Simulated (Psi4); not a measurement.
**UB3LYP/6-31G(d) (spherical functions) run of NS (Mononitrogen monosulfide)**

Aim: the energy change on altering one bond length of NS (Mononitrogen monosulfide) at UB3LYP/6-31G* (spherical functions), from 2 runs. 

The calculation is run with Psi4 1.11.

5 further runs of the same task are left out: 5 that didn't finish.

**Experimental background.**

NIST CCCBDB quotes, for the gas: dipole moment 1.81 D.

The results are compared with them further down.

## (1) The system as given

NS: 2 atoms, total charge 0, spin state doublet. As SMILES, `[N]=S`. Geometry: relaxed at PBE0-D4/def2-TZVP.

Bond lengths: N1–S2 1.486 Å.

## (2) The energy at UB3LYP/6-31G(d) (spherical functions)

calc.inp

```
memory 2.2 GB

molecule system {
  0 2
  N      0.000000     0.000000    -0.011220
  S      0.000000     0.000000     1.474400
  symmetry c1
}

set {
  reference uks
  puream true
  e_convergence 1e-09
  d_convergence 1e-08
  scf_type pk
  dft_radial_points 99
  dft_spherical_points 590
  maxiter 100
}

e, wfn = energy("b3lyp/6-31G*", return_wfn=True)
oeprop(wfn, "MAYER_INDICES", "LOWDIN_CHARGES", "DIPOLE")
```

Launch:

```console
$ psi4 calc.inp calc.out -n 1
```

calc.out:

```text
[...]
  Running in c1 symmetry.
[...]
  Nuclear repulsion =   39.894352253631489
[...]
  Multiplicity = 2
[...]
  Nalpha       = 12
  Nbeta        = 11
[...]
    Number of basis functions: 32
[...]
   @UKS iter   1:  -452.64941578767463   -7.81643e-02   1.99755e-02 DIIS/ADIIS
[...]
   @UKS iter  12:  -452.85322461638833   -9.94760e-12   8.53214e-09 DIIS
[...]
   @S^2 Observed:                7.550110527E-01
[...]
    Orbital Energies [Eh]
    ---------------------
    Alpha Occupied:
       1A    -88.935433     2A    -14.408335     3A     -8.012100
       4A     -5.973669     5A     -5.972621     6A     -5.970182
       7A     -0.954153     8A     -0.605981     9A     -0.413574
      10A     -0.394211    11A     -0.387274    12A     -0.212263
    Alpha Virtual:
      13A     -0.130539    14A      0.051909    15A      0.255191
      16A      0.321645    17A      0.323932    18A      0.418064
      19A      0.643269    20A      0.662413    21A      0.676656
      22A      0.702104    23A      0.703250    24A      0.781303
      25A      0.784163    26A      1.114475    27A      1.167292
[...]
  @UKS Final Energy:  -452.85322461638833
   => Energetics <=
    Nuclear Repulsion Energy =             39.8943522536314887
    One-Electron Energy =                -702.6978223771657213
    Two-Electron Energy =                 236.1724380953644129
    DFT Exchange-Correlation Energy =     -26.2221925882185083
    Empirical Dispersion Energy =           0.0000000000000000
    VV10 Nonlocal Energy =                  0.0000000000000000
    Total Energy =                       -452.8532246163882746
[...]
 Multipole Moments:
 ------------------------------------------------------------------------------------
     Multipole            Electronic (a.u.)      Nuclear  (a.u.)        Total (a.u.)
 ------------------------------------------------------------------------------------
 L = 1.  Multiply by 2.5417464519 to convert [e a0] to [Debye]
 Dipole X            :          0.0000000            0.0000000            0.0000000
 Dipole Y            :          0.0000000            0.0000000            0.0000000
 Dipole Z            :          0.6644113            0.0149414            0.6793528
 Magnitude           :                                                    0.6793528
[...]
```

Wall time 10 s (1 thread of Intel Xeon at 2.50GHz (Skylake/Cascade Lake), shared host); peak memory 0.3 GiB.

## (3) The distorted shape at the same level

job.json

```json
{
 "schema_name": "qcschema_input",
 "schema_version": 1,
 "molecule": {
  "schema_name": "qcschema_molecule",
  "schema_version": 2,
  "symbols": ["N", "S"],
  "geometry": [0.0, 0.0, -3.39016867, 0.0, 0.0, 2.7862122],
  "molecular_charge": 0,
  "molecular_multiplicity": 2,
  "fix_symmetry": "c1"
 },
 "driver": "energy",
 "model": {
  "method": "b3lyp",
  "basis": "6-31G*"
 },
 "keywords": {
  "reference": "uks",
  "puream": true,
  "e_convergence": 1e-09,
  "d_convergence": 1e-08,
  "scf_type": "pk",
  "dft_radial_points": 99,
  "dft_spherical_points": 590,
  "maxiter": 100,
  "scf_properties": ["WIBERG_LOWDIN_INDICES", "LOWDIN_CHARGES", "MAYER_INDICES"]
 }
}
```

Launch:

```console
$ psi4 --qcschema job.json -n 1 --memory 2200MB
```

stdout:

```text
[...]
  Running in c1 symmetry.
[...]
  Nuclear repulsion =   18.133596738505538
[...]
  Multiplicity = 2
[...]
  Nalpha       = 12
  Nbeta        = 11
[...]
    Number of basis functions: 32
[...]
   @UKS iter   1:  -452.03323605671403   -2.04568e-01   2.45351e-02 DIIS/ADIIS
[...]
   @UKS iter  23:  -452.68814442576195   -5.68434e-14   5.89329e-09 DIIS
[...]
   @S^2 Observed:                2.692112727E+00
[...]
    Orbital Energies [Eh]
    ---------------------
    Alpha Occupied:
       1A    -88.905642     2A    -14.455423     3A     -7.979327
       4A     -5.938079     5A     -5.937842     6A     -5.933176
       7A     -0.812426     8A     -0.629849     9A     -0.356877
      10A     -0.356630    11A     -0.356448    12A     -0.256210
    Alpha Virtual:
      13A     -0.174704    14A     -0.171527    15A      0.281576
      16A      0.362926    17A      0.369385    18A      0.374964
      19A      0.626480    20A      0.627057    21A      0.653765
      22A      0.760718    23A      0.783488    24A      0.783562
      25A      0.788838    26A      0.795709    27A      0.847255
[...]
  @UKS Final Energy:  -452.68814442576195
   => Energetics <=
    Nuclear Repulsion Energy =             18.1335967385055383
    One-Electron Energy =                -659.6525253408464096
    Two-Electron Energy =                 214.9520998108862671
    DFT Exchange-Correlation Energy =     -26.1213156343073543
    Empirical Dispersion Energy =           0.0000000000000000
    VV10 Nonlocal Energy =                  0.0000000000000000
    Total Energy =                       -452.6881444257620046
[...]
 Multipole Moments:
 ------------------------------------------------------------------------------------
     Multipole            Electronic (a.u.)      Nuclear  (a.u.)        Total (a.u.)
 ------------------------------------------------------------------------------------
 L = 1.  Multiply by 2.5417464519 to convert [e a0] to [Debye]
 Dipole X            :          0.0000000            0.0000000            0.0000000
 Dipole Y            :          0.0000000            0.0000000            0.0000000
 Dipole Z            :         -0.0819481            0.0328715           -0.0490766
 Magnitude           :                                                    0.0490766
[...]
```

The result, in JSON:

```text
{
 "driver": "energy",
 "model": {
  "method": "b3lyp",
  "basis": "6-31G*"
 },
 "success": true,
 "return_result": -452.68814442576195,
 "properties": {
  "calcinfo_nbasis": 32,
  "calcinfo_nmo": 32,
  "calcinfo_nalpha": 12,
  "calcinfo_nbeta": 11,
  "calcinfo_natom": 2,
  "nuclear_repulsion_energy": 18.13359673850554,
  "return_energy": -452.68814442576195,
  "scf_one_electron_energy": -659.6525253408464,
  "scf_two_electron_energy": 214.95209981088627,
  "scf_xc_energy": -26.121315634307354,
  "scf_dipole_moment": [1.9081051980233716e-12, 1.2152051202410646e-13, -0.049076610315824],
  "scf_total_energy": -452.68814442576195,
  "scf_iterations": 23
 }
}
```

It took 15 s on 1 thread of Intel Xeon at 2.50GHz (Skylake/Cascade Lake), shared host; peak memory 0.29 GiB.

## (4) Outcome

At UB3LYP/6-31G* (spherical functions):

| quantity | value |
| --- | --- |
| first shape: total energy | -452.85322 Eh |
| first shape: dipole moment | 1.73 D |
| first shape: HOMO energy (highest over α and β) | -5.78 eV |
| first shape: LUMO energy (lowest over α and β) | -3.55 eV |
| first shape: ⟨S²⟩ | 0.755 |
| distorted shape: total energy | -452.68814 Eh |
| distorted shape: dipole moment | 0.12 D |
| distorted shape: HOMO energy (highest over α and β) | -6.97 eV |
| distorted shape: LUMO energy (lowest over α and β) | -4.75 eV |
| distorted shape: ⟨S²⟩ | 2.692 |
| energy change with the N1–S2 bond stretched from 1.486 to 3.268 Å | 4.492 eV |

With the N1–S2 bond stretched from 1.486 to 3.268 Å the energy rises by 4.49 eV (104 kcal/mol). The first shape isn't relaxed at this level, so the change isn't measured from a minimum. Experiment gives 1.81 D for the dipole moment (NIST CCCBDB), so the computed value is 0.08 D (5 %) too low. ⟨S²⟩ (distorted shape) is 2.69 where a pure doublet has 0.75: the reference is spin-contaminated.
